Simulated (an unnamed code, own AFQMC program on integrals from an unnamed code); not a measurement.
# BN+ (doublet): quantum Monte Carlo beside coupled cluster, aug-cc-pVTZ

Aim: compute BN+ (doublet) with auxiliary-field quantum Monte Carlo on the same integrals as coupled cluster, and set the energies side by side.

Computed with the unnamed code, Gaussian basis, and an in-house AFQMC program on its integrals; all values are calculated. Level: aug-cc-pVTZ, frozen cores.

To be run: PBE (unrestricted); r2SCAN (unrestricted); PBE0 (unrestricted); CCSD(T) on UHF; B3LYP (unrestricted); wB97M-V (unrestricted); B2PLYP (unrestricted); CCSDT(Q) on UHF; CCSD(T) on UHF; CCSD(T) on UHF; Phaseless AFQMC, CISD trial on UHF; Phaseless AFQMC, single-determinant trial on UHF; CCSD(T) on ROHF; CCSDT(Q) on ROHF; Phaseless AFQMC, CISD trial on ROHF; Phaseless AFQMC, single-determinant trial on ROHF.

4 further runs of the same task are left out: 4 that didn't finish.

### 1 What is computed

The geometry is a PBE0/def2-TZVP stationary point (not a proven minimum) of the parent state, kept for this charge and spin.

2 atoms, charge 1, spin multiplicity 2.

Atoms are counted from 1 here; the program's logs count them from 0.

Bond lengths: B1–N2 1.262 Å.

### 2 PBE (unrestricted)

Input file in.yaml:

```yaml
crystal:
  periodic: [false, false, false]
  atoms:
    - {symbol: B, position_ang: [0.000000, 0.000000, 0.000000]}
    - {symbol: N, position_ang: [0.000000, 0.000000, 1.261538]}
basis:
  gaussian: {orbitals: aug-cc-pVTZ}
total_charge: 1
magnetization: {spin_polarized: true, initial_magnetization: 1}
hamiltonian: {xc: {name: PBE}}
output: {orbitals: {seedname: orbitals}}
```

The run is started by

```sh
dft run in.yaml --threads 1 --pin off --events-out ev --progress --plain --max-ram 5632MiB --backend cpu
```

Standard output:

```text
Functional definition: PBE
  name "PBE"
  cite "Perdew, Burke & Ernzerhof, Phys. Rev. Lett. 77, 3865 (1996) doi:10.1103/PhysRevLett.77.3865"
  parent pbe
  parameter kappa = 0.804
  parameter beta = 0.06672455060314922
  exchange = pbe_x(kappa = kappa, mu = beta*pi^2/3)
  correlation = pbe_c(beta = beta)
440 factors; their error is unknown
mean field evaluation 1: about -2124.2828 eV, gradient 7.0e1 eV
mean field evaluation 2: about -2010.9941 eV, gradient 1.2e2 eV
mean field evaluation 4: about -2136.3036 eV, gradient 4.5e1 eV
mean field evaluation 8: about -2146.5563 eV, gradient 1.6e0 eV
mean field evaluation 16: about -2146.6203 eV, gradient 1.0e-1 eV
mean field evaluation 32: about -2146.6107 eV, gradient 3.7e-1 eV
mean field evaluation 64: about -2144.7251 eV, gradient 6.7e0 eV
mean field evaluation 96: about -2146.2693 eV, gradient 9.6e-1 eV
mean field evaluation 128: about -2146.3948 eV, gradient 3.9e0 eV
mean field -2146.61259208 eV, -78.8865577325 hartree, gradient 3.6e-6 eV, S^2 1.145775; 17 other end points of the search recorded, 0 dependent functions left out
reference -2146.61262242 eV, -78.8865588476 hartree; 6, 5 occupied and 86, 87 virtual orbitals, 440 factors
Total energy: -2146.61262242 eV, -78.8865588476 hartree
```

Run time: 7 s. Hardware: 1 thread of AMD EPYC 7R13 (Zen 3), shared host; peak memory 1.8 GiB.

From the report: ⟨S²⟩ of the determinant 1.146 (pure doublet: 0.75).

### 3 r2SCAN (unrestricted)

in.yaml: that of step 2 with these lines changed.

```diff
@@ -9,3 +9,2 @@
 magnetization: {spin_polarized: true, initial_magnetization: 1}
-hamiltonian: {xc: {name: PBE}}
-output: {orbitals: {seedname: orbitals}}
+hamiltonian: {xc: {name: r2SCAN}}
```

Launched as before.

Standard output (excerpt; [...] marks lines left out):

```text
Functional definition: r2SCAN
  name "r2SCAN"
  cite "Furness, Kaplan, Ning, Perdew & Sun, J. Phys. Chem. Lett. 11, 8208 (2020) doi:10.1021/acs.jpclett.0c02405"
  cite "Furness, Kaplan, Ning, Perdew & Sun, J. Phys. Chem. Lett. 11, 9248 (2020) doi:10.1021/acs.jpclett.0c03077"
  parent r2scan
[...]
440 factors; their error is unknown
[...]
mean field -2148.17530968 eV, -78.9439865452 hartree, gradient 9.0e-6 eV, S^2 1.404734; 22 other end points of the search recorded, 0 dependent functions left out
reference -2148.17531968 eV, -78.9439869126 hartree; 6, 5 occupied and 86, 87 virtual orbitals, 440 factors
Total energy: -2148.17531968 eV, -78.9439869126 hartree
```

It took 22 s on 1 thread of AMD EPYC 7R13 (Zen 3), shared host; peak memory 1.8 GiB.

From the report: ⟨S²⟩ of the determinant 1.405 (pure doublet: 0.75). The determinant is far from a pure spin state, so its energy mixes those of several spin states (harmless only where they are near-degenerate, as at dissociation).

### 4 PBE0 (unrestricted)

in.yaml: that of step 3 with these lines changed.

```diff
@@ -9,2 +9,3 @@
 magnetization: {spin_polarized: true, initial_magnetization: 1}
-hamiltonian: {xc: {name: r2SCAN}}
+hamiltonian: {xc: {name: PBE0}}
+output: {orbitals: {seedname: orbitals}}
```

The command is unchanged.

Standard output (excerpt; [...] marks lines left out):

```text
Functional definition: PBE0
  name "PBE0"
  cite "Adamo & Barone, J. Chem. Phys. 110, 6158 (1999) doi:10.1063/1.478522"
  cite "Perdew, Burke & Ernzerhof, Phys. Rev. Lett. 77, 3865 (1996) doi:10.1103/PhysRevLett.77.3865"
  parent pbe
[...]
440 factors; their error is unknown
[...]
mean field -2146.62032700 eV, -78.8868419858 hartree, gradient 1.6e-5 eV, S^2 1.545387; 13 other end points of the search recorded, 0 dependent functions left out
reference -2146.62034812 eV, -78.8868427619 hartree; 6, 5 occupied and 86, 87 virtual orbitals, 440 factors
Total energy: -2146.62034812 eV, -78.8868427619 hartree
```

Wall time 8 s (1 thread of AMD EPYC 7R13 (Zen 3), shared host); peak memory 1.8 GiB.

From the report: ⟨S²⟩ of the determinant 1.545 (pure doublet: 0.75). The determinant is far from a pure spin state, so its energy mixes those of several spin states (harmless only where they are near-degenerate, as at dissociation).

### 5 CCSD(T) on UHF

in.yaml: that of step 4 with these lines changed.

```diff
@@ -9,3 +9,2 @@
 magnetization: {spin_polarized: true, initial_magnetization: 1}
-hamiltonian: {xc: {name: PBE0}}
-output: {orbitals: {seedname: orbitals}}
+correlation: {method: ccsd_t, electrons: outside_noble_gas, hamiltonian_folder: ham}
```

The run is started by

```sh
dft run in.yaml --threads 1 --pin off --events-out ev --progress --plain --max-ram 16896MiB --backend cuda --devices 0, --max-vram 18GiB
```

Standard output (excerpt; [...] marks lines left out):

```text
Functional definition: HF
  name "HF"
  cite "Fock, Z. Phys. 61, 126 (1930) doi:10.1007/BF01340294"
  parent pbe
[...]
552 factors; integrals over basis functions are off by at most 1.2e-3 eV
[...]
mean field -2139.69760273 eV, -78.6324365613 hartree, gradient 2.3e-6 eV, S^2 1.757759; 18 other end points of the search recorded, 0 dependent functions left out
determinant -2139.69760273 eV, -78.6324365613 hartree, with singles and doubles -2144.46352222 eV, -78.8075808718 hartree
determinant -2139.27392448 eV, -78.6168666726 hartree, with singles and doubles -2144.33568008 eV, -78.8028827600 hartree
determinant -2139.26347754 eV, -78.6164827547 hartree, with singles and doubles -2144.16840073 eV, -78.7967353573 hartree
determinant -2138.34651639 eV, -78.5827850541 hartree, with singles and doubles -2144.12662423 eV, -78.7952000994 hartree
[...]
determinant -2139.26347754 eV, -78.6164827547 hartree, with singles and doubles -2144.16664117 eV, -78.7966706946 hartree
determinant -2138.34651639 eV, -78.5827850541 hartree, with singles and doubles -2144.28442322 eV, -78.8009991050 hartree
determinant -2137.41367316 eV, -78.5485036976 hartree, with singles and doubles -2144.34973333 eV, -78.8033992073 hartree
2 core orbitals not correlated: weight in the atoms' cores, before any rotation towards them, 1.000 or more for the frozen orbitals, at most 0.000 for the correlated occupied ones
reference -2139.27392448 eV, -78.6168666726 hartree; 4, 3 occupied and 86, 87 virtual orbitals, 552 factors
second order -4.19129772 eV of doubles, -0.00000000 eV of singles
cycle   1  -5.22613944 eV  change   -3.4e-7 eV  update   3.3e-6
[...]
cycle   3  -5.22614569 eV  change   -2.0e-6 eV  update   1.3e-6
perturbative correction -0.30826721 eV, -0.0113286109 hartree
WARN: the results are in doubt because among natural orbitals full CI differs from the method by -0.114 eV
Total energy: -2144.80833737 eV, -78.8202525951 hartree
In doubt: among natural orbitals full CI differs from the method by -0.114 eV
```

It took 45 s on 1 × NVIDIA H100 80GB HBM3 with 1 thread of AMD EPYC 7R13 (Zen 3), shared host; peak host memory 1.8 GiB.

From the report: ⟨S²⟩ of the determinant 1.823 (pure doublet: 0.75); correlation -5.5344 eV; T1 0.123; largest double amplitude 0.15. The determinant is far from a pure spin state, so its energy mixes those of several spin states (harmless only where they are near-degenerate, as at dissociation). Mind the lines of doubt at the end of the log.

This run also writes the integrals to the folder ham.

### 6 B3LYP (unrestricted)

in.yaml: that of step 5 with these lines changed.

```diff
@@ -9,2 +9,2 @@
 magnetization: {spin_polarized: true, initial_magnetization: 1}
-correlation: {method: ccsd_t, electrons: outside_noble_gas, hamiltonian_folder: ham}
+hamiltonian: {xc: {name: B3LYP}}
```

The run is started by

```sh
dft run in.yaml --threads 1 --pin off --events-out ev --progress --plain --max-ram 5632MiB --backend cpu
```

Standard output (excerpt; [...] marks lines left out):

```text
Functional definition: B3LYP
  name "B3LYP"
  cite "Stephens, Devlin, Chabalowski & Frisch, J. Phys. Chem. 98, 11623 (1994) doi:10.1021/j100096a001"
  cite "Becke, Phys. Rev. A 38, 3098 (1988) doi:10.1103/PhysRevA.38.3098"
  cite "Lee, Yang & Parr, Phys. Rev. B 37, 785 (1988) doi:10.1103/PhysRevB.37.785"
  cite "Vosko, Wilk & Nusair, Can. J. Phys. 58, 1200 (1980) doi:10.1139/p80-159"
[...]
440 factors; their error is unknown
[...]
mean field -2149.45305253 eV, -78.9909427288 hartree, gradient 1.6e-5 eV, S^2 1.436464; 13 other end points of the search recorded, 0 dependent functions left out
reference -2149.45321643 eV, -78.9909487520 hartree; 6, 5 occupied and 86, 87 virtual orbitals, 440 factors
Total energy: -2149.45321643 eV, -78.9909487520 hartree
```

Run time: 12 s. Hardware: 1 thread of AMD EPYC 7R13 (Zen 3), shared host; peak memory 1.8 GiB.

From the report: ⟨S²⟩ of the determinant 1.436 (pure doublet: 0.75). The determinant is far from a pure spin state, so its energy mixes those of several spin states (harmless only where they are near-degenerate, as at dissociation).

### 7 wB97M-V (unrestricted)

in.yaml: that of step 6 with these lines changed.

```diff
@@ -9,2 +9,3 @@
 magnetization: {spin_polarized: true, initial_magnetization: 1}
-hamiltonian: {xc: {name: B3LYP}}
+hamiltonian: {xc: {name: wB97M-V}}
+output: {orbitals: {seedname: orbitals}}
```

Same command.

Standard output (excerpt; [...] marks lines left out):

```text
Functional definition: wB97M-V
  name "wB97M-V"
  cite "Mardirossian & Head-Gordon, J. Chem. Phys. 144, 214110 (2016) doi:10.1063/1.4952647"
  cite "Becke, J. Chem. Phys. 107, 8554 (1997) doi:10.1063/1.475007"
  cite "Vydrov & Van Voorhis, J. Chem. Phys. 133, 244103 (2010) doi:10.1063/1.3521275"
  # Of w^i u^j: cxij and so on, Table III.
[...]
  gx(w, u) = 1 - cx + cx01*u + cx10*w
  gss(w, u) = css00 + css04*u^4 + css10*w + css20*w^2 + css43*w^4*u^3
  gos(w, u) = cos00 + cos10*w + (cos20 + cos21*u)*w^2 + (cos60 + cos61*u)*w^6
[...]
      + integral(e_c_pw_mod_opposite_spin*gos(b97_w_opposite, b97_u_opposite)) + vv10(b, c)
440 factors; their error is unknown
156 factors; integrals over basis functions are off by at most 1.8e-5 eV
[...]
mean field -2148.69684009 eV, -78.9631524343 hartree, gradient 9.4e-6 eV, S^2 1.490267; 9 other end points of the search recorded, 0 dependent functions left out
reference -2148.69687445 eV, -78.9631536972 hartree; 6, 5 occupied and 86, 87 virtual orbitals, 440 factors
Total energy: -2148.69687445 eV, -78.9631536972 hartree
```

Wall time 15 s (1 thread of AMD EPYC 7R13 (Zen 3), shared host); peak memory 1.8 GiB.

From the report: ⟨S²⟩ of the determinant 1.490 (pure doublet: 0.75). The determinant is far from a pure spin state, so its energy mixes those of several spin states (harmless only where they are near-degenerate, as at dissociation).

### 8 B2PLYP (unrestricted)

in.yaml: that of step 7 with these lines changed.

```diff
@@ -9,3 +9,3 @@
 magnetization: {spin_polarized: true, initial_magnetization: 1}
-hamiltonian: {xc: {name: wB97M-V}}
-output: {orbitals: {seedname: orbitals}}
+hamiltonian: {xc: {name: B2PLYP}}
+correlation: {electrons: outside_noble_gas}
```

The command is unchanged.

Standard output (excerpt; [...] marks lines left out):

```text
Functional definition: B2PLYP
  name "B2PLYP"
  cite "Grimme, J. Chem. Phys. 124, 034108 (2006) doi:10.1063/1.2148954"
  cite "Becke, Phys. Rev. A 38, 3098 (1988) doi:10.1103/PhysRevA.38.3098"
  cite "Lee, Yang & Parr, Phys. Rev. B 37, 785 (1988) doi:10.1103/PhysRevB.37.785"
[...]
552 factors; integrals over basis functions are off by at most 1.2e-3 eV
[...]
mean field -2146.21196561 eV, -78.8718349814 hartree, gradient 1.1e-6 eV, S^2 1.754716; 9 other end points of the search recorded, 0 dependent functions left out
2 core orbitals not correlated: weight in the atoms' cores, before any rotation towards them, 1.000 or more for the frozen orbitals, at most 0.000 for the correlated occupied ones
reference -2146.21206824 eV, -78.8718387532 hartree; 4, 3 occupied and 86, 87 virtual orbitals, 552 factors
second order -5.04380690 eV of doubles, -0.00000000 eV of singles
Total energy: -2147.57389611 eV, -78.9218850041 hartree
```

Wall time 8.5 s (1 thread of AMD EPYC 7R13 (Zen 3), shared host); peak memory 1.8 GiB.

From the report: ⟨S²⟩ of the determinant 1.755 (pure doublet: 0.75). The determinant is far from a pure spin state, so its energy mixes those of several spin states (harmless only where they are near-degenerate, as at dissociation).

### 9 CCSDT(Q) on UHF

in.yaml: that of step 8 with these lines changed.

```diff
@@ -9,3 +9,2 @@
 magnetization: {spin_polarized: true, initial_magnetization: 1}
-hamiltonian: {xc: {name: B2PLYP}}
-correlation: {electrons: outside_noble_gas}
+correlation: {method: ccsdt_q, electrons: outside_noble_gas}
```

The run is started by

```sh
dft run in.yaml --threads 1 --pin off --events-out ev --progress --plain --max-ram 16896MiB --backend cuda --devices 0, --max-vram 18GiB
```

Standard output (excerpt; [...] marks lines left out):

```text
Functional definition: HF
  name "HF"
  cite "Fock, Z. Phys. 61, 126 (1930) doi:10.1007/BF01340294"
  parent pbe
[...]
1042 factors; integrals over basis functions are off by at most 2.1e-7 eV
[...]
mean field -2139.69760968 eV, -78.6324368166 hartree, gradient 1.8e-6 eV, S^2 1.757759; 18 other end points of the search recorded, 0 dependent functions left out
determinant -2139.69760968 eV, -78.6324368166 hartree, with singles and doubles -2144.46353774 eV, -78.8075814424 hartree
determinant -2139.27393174 eV, -78.6168669395 hartree, with singles and doubles -2144.33569202 eV, -78.8028831988 hartree
determinant -2139.26348506 eV, -78.6164830312 hartree, with singles and doubles -2144.16841668 eV, -78.7967359434 hartree
determinant -2138.34652414 eV, -78.5827853389 hartree, with singles and doubles -2144.12663916 eV, -78.7952006477 hartree
[...]
determinant -2139.27393174 eV, -78.6168669395 hartree, with singles and doubles -2144.50006739 eV, -78.8089238821 hartree
determinant -2139.26348506 eV, -78.6164830312 hartree, with singles and doubles -2144.16664761 eV, -78.7966709315 hartree
determinant -2138.34652414 eV, -78.5827853389 hartree, with singles and doubles -2144.28442631 eV, -78.8009992189 hartree
determinant -2137.41367966 eV, -78.5485039364 hartree, with singles and doubles -2144.34973803 eV, -78.8033993800 hartree
2 core orbitals not correlated: weight in the atoms' cores, before any rotation towards them, 1.000 or more for the frozen orbitals, at most 0.000 for the correlated occupied ones
reference -2139.27393174 eV, -78.6168669395 hartree; 4, 3 occupied and 86, 87 virtual orbitals, 1042 factors
second order -4.19130417 eV of doubles, -0.00000000 eV of singles
cycle   1  -4.55878122 eV  change   -3.7e-1 eV  update   7.8e-2
[...]
cycle  41  -5.70429532 eV  change    1.4e-7 eV  update   8.5e-8
perturbative correction -0.08657061 eV, -0.0031814111 hartree
Total energy: -2145.06479767 eV, -78.8296773372 hartree
```

It took 69 s on 1 × NVIDIA H100 80GB HBM3 with 1 thread of AMD EPYC 7R13 (Zen 3), shared host; peak host memory 1.8 GiB.

From the report: ⟨S²⟩ of the determinant 1.823 (pure doublet: 0.75); correlation -5.7909 eV; T1 0.174; largest double amplitude 0.36. The determinant is far from a pure spin state, so its energy mixes those of several spin states (harmless only where they are near-degenerate, as at dissociation).

### 10 CCSD(T) on UHF

Input file in.yaml:

```yaml
crystal:
  periodic: [false, false, false]
  atoms:
    - {symbol: B, position_ang: [0.000000, 0.000000, 0.000000]}
    - {symbol: N, position_ang: [0.000000, 0.000000, 1.261538]}
basis:
  gaussian: {orbitals: "def2-TZVPPD.json"}
total_charge: 1
magnetization: {spin_polarized: true, initial_magnetization: 1}
correlation: {method: ccsd_t, electrons: outside_noble_gas}
```

Launched as before.

Standard output (excerpt; [...] marks lines left out):

```text
Functional definition: HF
  name "HF"
  cite "Fock, Z. Phys. 61, 126 (1930) doi:10.1007/BF01340294"
  parent pbe
[...]
466 factors; integrals over basis functions are off by at most 1.3e-3 eV
[...]
mean field -2139.76251839 eV, -78.6348221677 hartree, gradient 1.1e-6 eV, S^2 1.757766; 18 other end points of the search recorded, 0 dependent functions left out
determinant -2139.76251839 eV, -78.6348221677 hartree, with singles and doubles -2144.45412571 eV, -78.8072355566 hartree
determinant -2139.33838346 eV, -78.6192354965 hartree, with singles and doubles -2144.32641590 eV, -78.8025423078 hartree
determinant -2139.32395103 eV, -78.6187051145 hartree, with singles and doubles -2144.15378415 eV, -78.7961982077 hartree
determinant -2138.40830343 eV, -78.5850556858 hartree, with singles and doubles -2144.11561185 eV, -78.7947954018 hartree
[...]
determinant -2139.32395103 eV, -78.6187051145 hartree, with singles and doubles -2144.16512568 eV, -78.7966150015 hartree
determinant -2138.40830343 eV, -78.5850556858 hartree, with singles and doubles -2144.27599967 eV, -78.8006895455 hartree
determinant -2137.47114952 eV, -78.5506159148 hartree, with singles and doubles -2144.33847441 eV, -78.8029854497 hartree
2 core orbitals not correlated: weight in the atoms' cores, before any rotation towards them, 1.000 or more for the frozen orbitals, at most 0.000 for the correlated occupied ones
reference -2139.33838346 eV, -78.6192354965 hartree; 4, 3 occupied and 68, 69 virtual orbitals, 466 factors
second order -4.11611989 eV of doubles, -0.00000000 eV of singles
cycle   1  -5.15598109 eV  change   -1.2e-6 eV  update   3.1e-6
[...]
cycle   5  -5.15599137 eV  change   -1.4e-6 eV  update   6.0e-7
perturbative correction -0.29876251 eV, -0.0109793196 hartree
WARN: the results are in doubt because among natural orbitals full CI differs from the method by -0.114 eV
Total energy: -2144.79313734 eV, -78.8196940041 hartree
In doubt: among natural orbitals full CI differs from the method by -0.114 eV
```

Wall time 41 s (1 × NVIDIA H100 80GB HBM3 with 1 thread of AMD EPYC 7R13 (Zen 3), shared host); peak host memory 1.8 GiB.

From the report: ⟨S²⟩ of the determinant 1.824 (pure doublet: 0.75); correlation -5.4548 eV; T1 0.123; largest double amplitude 0.15. The determinant is far from a pure spin state, so its energy mixes those of several spin states (harmless only where they are near-degenerate, as at dissociation). The program marks this result as in doubt; its last lines say why.

### 11 CCSD(T) on UHF

in.yaml: that of step 10 with these lines changed.

```diff
@@ -6,3 +6,3 @@
 basis:
-  gaussian: {orbitals: "def2-TZVPPD.json"}
+  gaussian: {orbitals: "def2-QZVPPD.json"}
 total_charge: 1
```

Same command.

Standard output (excerpt; [...] marks lines left out):

```text
Functional definition: HF
  name "HF"
  cite "Fock, Z. Phys. 61, 126 (1930) doi:10.1007/BF01340294"
  parent pbe
[...]
753 factors; integrals over basis functions are off by at most 1.1e-3 eV
[...]
mean field -2139.85676620 eV, -78.6382857110 hartree, gradient 9.5e-7 eV, S^2 1.757848; 17 other end points of the search recorded, 0 dependent functions left out
determinant -2139.85676620 eV, -78.6382857110 hartree, with singles and doubles -2144.91965557 eV, -78.8243434636 hartree
determinant -2139.43586735 eV, -78.6228179634 hartree, with singles and doubles -2144.76570924 eV, -78.8186860400 hartree
determinant -2139.42434606 eV, -78.6223945639 hartree, with singles and doubles -2144.63291650 eV, -78.8138059971 hartree
determinant -2138.50903211 eV, -78.5887573965 hartree, with singles and doubles -2144.57662933 eV, -78.8117374817 hartree
[...]
determinant -2139.42434606 eV, -78.6223945639 hartree, with singles and doubles -2144.57228331 eV, -78.8115777682 hartree
determinant -2138.50903211 eV, -78.5887573965 hartree, with singles and doubles -2144.68225485 eV, -78.8156191479 hartree
determinant -2137.56473403 eV, -78.5540550821 hartree, with singles and doubles -2144.74949440 eV, -78.8180901557 hartree
2 core orbitals not correlated: weight in the atoms' cores, before any rotation towards them, 1.000 or more for the frozen orbitals, at most 0.000 for the correlated occupied ones
reference -2139.43586735 eV, -78.6228179634 hartree; 4, 3 occupied and 120, 121 virtual orbitals, 753 factors
second order -4.46024420 eV of doubles, -0.00000000 eV of singles
cycle   1  -5.45748789 eV  change   -8.4e-7 eV  update   3.6e-6
cycle   2  -5.45749314 eV  change   -5.2e-6 eV  update   2.4e-6
perturbative correction -0.32933003 eV, -0.0121026553 hartree
WARN: the results are in doubt because among natural orbitals full CI differs from the method by -0.115 eV
Total energy: -2145.22269052 eV, -78.8354797923 hartree
In doubt: among natural orbitals full CI differs from the method by -0.115 eV
```

Wall time 37 s (1 × NVIDIA H100 80GB HBM3 with 1 thread of AMD EPYC 7R13 (Zen 3), shared host); peak host memory 1.8 GiB.

From the report: ⟨S²⟩ of the determinant 1.824 (pure doublet: 0.75); correlation -5.7868 eV; T1 0.125; largest double amplitude 0.15. The determinant is far from a pure spin state, so its energy mixes those of several spin states (harmless only where they are near-degenerate, as at dissociation). Mind the lines of doubt at the end of the log.

[end of part 1 of 2]
